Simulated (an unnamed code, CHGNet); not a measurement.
# 1T (CdI2-type) HfSe₂: properties by level of theory

Reference values: lattice constant a 3.748 Å (measured, temperature not stated, not corrected to a static lattice; as tabulated in Björkman (2014), arXiv:1406.2436); lattice parameter c 6.153 Å (measured, temperature not stated, zero-point anharmonic expansion removed (computed with revB86b-DF2); no thermal correction; as tabulated in Björkman (2014), arXiv:1406.2436).

| level (code) | equilibrium lattice constant a (Å) | c axis length (Å) |
|---|---|---|
| CHGNet 0.3.0 | 3.775 | 6.701 |
| BLYP (unnamed code) | 3.864 | 10.599 |
| PBEsol+SOC (unnamed code) | 3.701 | 6.202 |
| r²SCANh (unnamed code) | 3.773 | 6.462 |

Differences from the reference values (errors of the level alone only where the reference is corrected to a static lattice):

```csv
level,lattice constant a (%),lattice parameter c (%)
CHGNet 0.3.0,+0.72,+8.91
BLYP,+3.09,+72
PBEsol+SOC,-1.25,+0.80
r²SCANh,+0.67,+5.02
```

Nearest: lattice constant a, not ranked (reference at room or unstated temperature); lattice parameter c, not ranked (reference at room or unstated temperature). Values with a doubt, or to which a potential was fitted, aren't ranked.

Machine-learned potentials (CHGNet 0.3.0) are trained on DFT data: a solid inside that data is no test of them.

Caveats: the cell comes from a level without a dispersion term, which matters for the spacing of layers, chains or molecules (BLYP, PBEsol+SOC, r²SCANh); CHGNet 0.3.0 keeps the 1T structure but with a wide gap between layers; its training data are PBE and PBE+U, which lack dispersion too. BLYP hardly binds the layers (bulk modulus about 0.25 GPa), so its c of 10.599 Å is poorly defined and means layers nearly apart, not a real spacing. The unnamed code's density-functional and Hartree–Fock values are scalar-relativistic unless marked +SOC, with PAW data made under PBE.

Differences are worked out from the printed values.

Computed values are for the static lattice.

The unnamed code is a first-principles code.
